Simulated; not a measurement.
Consider the following.

PbSe:
```
CELL_PARAMETERS angstrom
      0.00000     3.02070     3.02070
      3.02070     0.00000     3.02070
      3.02070     3.02070     0.00000
ATOMIC_POSITIONS crystal
  Se 0.00000 0.00000 0.00000
  Pb 0.50000 0.50000 0.50000
```

This is the LDA-relaxed structure.

All from plane-wave PAW LDA, unless another level is named. Estimate the electronic character.

no gap, with almost no states at the Fermi level (zero-gap or semimetallic).

Predict the formation energy from the elements (no fitted shifts).

-50 kJ/mol of atoms.

Space group Fm-3m (rock salt). The LDA relaxation kept the symmetry of its start; of distortions, only those at the zone centre were tested. The measured gap is 0.27 eV (compiled measured gap; kind and temperature not stated; temperature not stated; as given in Manish Kothakonda, Aaron D. Kaplan, Eric B. Isaacs et al., ACS Materials Au (2022), arXiv:2208.02841), which this level misses. The references are the lowest solids computed at this level, not always the standard phases. Scalar-relativistic: spin–orbit coupling is off unless named, which matters more the heavier the elements.

Potentials: the later of the program's two PAW sets.
